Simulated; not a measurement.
**PH− (quartet): trial inputs and their diagnosis at distance P1–H2 = 4.278 Å**

2 inputs are run for PH− (quartet) as typed; the log has to tell whether the result can be used and what must change.

Program: an electronic-structure code, Gaussian basis. Level of theory: the settings change from run to run. These are calculated values, not measurements.

15 further runs of the same task are left out: 14 that didn't finish, 1 set aside as unsound or not needed.

## (1) The geometry

The geometry derives from a PBE0/def2-TZVPD stationary point (not a proven minimum). One bond is set to the value named and the two fragments are kept rigid.

2 atoms, charge -1, spin multiplicity 4.

Atoms are counted from 1 here; the program's logs count them from 0.

No contacts short enough for the rule that draws bonds.

## (2) Input 1

Contents of in.yaml:

```yaml
crystal:
  periodic: [false, false, false]
  atoms:
    - {symbol: P, position_ang: [0.000000, 0.000000, 0.000000]}
    - {symbol: H, position_ang: [0.000000, 0.000000, 4.278000]}
basis:
  gaussian: {orbitals: "6-31G*"}
total_charge: -1
magnetization: {spin_polarized: false, initial_magnetization: 3}
correlation: {method: fic_mrcisd_q_relaxed, electrons: outside_noble_gas, active_space: {window: {electrons: 7, orbitals: 8}, states: [{multiplicity: 4, weights: [1, 1, 1, 0.5]}], root: 0}}
symmetry: c1
```

Launch:

```console
$ dft run in.yaml --threads 1 --pin off --events-out ev --progress --plain --max-ram 2393MiB
```

The program printed:

```text
Error: YAML parse error: error: line 11 column 1: unknown field `symmetry`, expected one of crystal, accuracy, basis, kpoints, hamiltonian, magnetization, projection, total_charge, correlation, batch, efield, external_charges, scf, relax, neb, saddle, md, ramp, phonons, dielectric, real_time, elastic, magnetic_configurations, gw, evaluate, workflow, output, checkpoint, execution
  --> <input>:11:1
   |
 9 | magnetization: {spin_polarized: false, initial_magnetization: 3}
10 | correlation: {method: fic_mrcisd_q_relaxed, electrons: outside_no…
11 | symmetry: c1
   | ^ unknown field `symmetry`, expected one of crystal, accuracy, basis, kpoints, hamiltonian, magnetization, projection, total_charge, correlation, batch, efield, external_charges, scf, relax, neb, saddle, md, ramp, phonons, dielectric, real_time, elastic, magnetic_configurations, gw, evaluate, workflow, output, checkpoint, execution
```

Wall time 0.03 s (1 thread of Arm Neoverse V2, shared host).

What is wrong: The run was refused. The input holds a key that the program doesn't read here. To mend it, remove it or spell it as the reference does.

## (3) Input 2

Contents of in.yaml:

```yaml
crystal:
  periodic: [false, false, false]
  atoms:
    - {symbol: P, position_ang: [0.000000, 0.000000, 0.000000]}
    - {symbol: H, position_ang: [0.000000, 0.000000, 4.278000]}
basis:
  gaussian: {orbitals: def2-mTZVP}
total_charge: -1
magnetization: {spin_polarized: false, initial_magnetization: 3}
correlation: {active_space: {ras: {orbitals: [2, 3, 15], electrons: 4, max_holes: 2, max_particles: 2}, fixed_orbitals: true}}
output: {forces: true}
```

The command is unchanged.

The program printed:

```text
Functional definition: HF
  name "HF"
  cite "Fock, Z. Phys. 61, 126 (1930) doi:10.1007/BF01340294"
  parent pbe
  exchange = exact_x
  correlation = 0
211 factors; integrals over basis functions are off by at most 2.6e-4 eV
mean field evaluation 1: about -9281.6011 eV, gradient 1.6e1 eV
mean field evaluation 2: about -9281.6085 eV, gradient 1.6e1 eV
mean field evaluation 4: about -9283.1302 eV, gradient 9.7e0 eV
mean field evaluation 8: about -9283.1301 eV, gradient 9.7e0 eV
mean field evaluation 16: about -9283.9831 eV, gradient 5.5e-5 eV
mean field evaluation 32: about -9284.0148 eV, gradient 2.9e-3 eV
mean field evaluation 64: about -9283.9924 eV, gradient 1.3e0 eV
mean field evaluation 96: about -9283.9831 eV, gradient 2.2e-6 eV
mean field -9284.01477972 eV, -341.1812502233 hartree, gradient 7.7e-7 eV, S^2 3.750000; 9 other end points of the search recorded, 0 dependent functions left out
reference -9284.01477972 eV, -341.1812502233 hartree; 10, 7 occupied and 15, 18 virtual orbitals, 211 factors
Error: 4 electrons in 20 orbitals form no window around the highest filled level of the reference
```

Run time: 0.18 s. Hardware: 1 thread of Arm Neoverse V2, shared host.

What is wrong: The run stopped with an error. The electron count of the restricted space is wrong. Cure: count the correlated electrons again.

## (4) Summary

```csv
input,level,ended,cause,time
1,"MRCISD+Q(relaxed)(7,8)/6-31G*",refused,the input holds a key that the program doesn't read here,0.03 s
2,CISD/def2-mTZVP,stopped by an error,the electron count of the restricted space is wrong,0.18 s
```

1 refused, 1 stopped by an error.
